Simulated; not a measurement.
According to the unnamed program at the r²SCAN+D4 level (PAW), Ba in the bcc (W type) structure (Im-3m) relaxes to a = 5.051 Å.

Electronic character: metallic (no gap).

Measured, for comparison: a (Å) 4.995 [static lattice; 0 K; as given in Gábor I. Csonka, John P. Perdew, Adrienn Ruzsinszky et al., Physical Review B (2009), arXiv:0903.4037] against 5.051. The calculation is for a static lattice.

The cell was relaxed with r²SCAN+D4 under the symmetry of its start. The pairwise dispersion correction was not fitted to metals. Scalar-relativistic: spin–orbit coupling is off unless named, which matters more the heavier the elements.

Potentials: the later of the program's two PAW sets.
